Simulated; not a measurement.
How well does each level of theory give the volume per atom of A-type hexagonal La₂O₃?

Reference value: 16.44 Å³/atom (measured, room temperature, no zero-point or thermal correction, equation of state from high-pressure X-ray diffraction; as tabulated in Ibáñez et al. (2020), arXiv:2005.12956).

**Question.** Put these levels in order of the volume per atom that they give for A-type hexagonal La₂O₃, smallest first: HSE06, PBEsol, PBEsol-D3(BJ), RPBE.

**Answer.** PBEsol-D3(BJ) (15.56 Å³/atom), PBEsol (15.96 Å³/atom), HSE06 (16.33 Å³/atom), RPBE (17.11 Å³/atom)

Differences against the reference: PBEsol -2.9 %, RPBE +4.1 %, PBEsol-D3(BJ) -5.4 %, HSE06 -0.7 %.

The measured value isn't corrected to a static lattice, so vibrations enter the comparison. A static lattice is as a rule a little smaller than the measured one.  Cutoffs and k meshes differ between the levels. The program's density-functional and Hartree–Fock values are scalar-relativistic unless marked +SOC, with PAW data made under PBE.

Differences are worked out from the printed values.
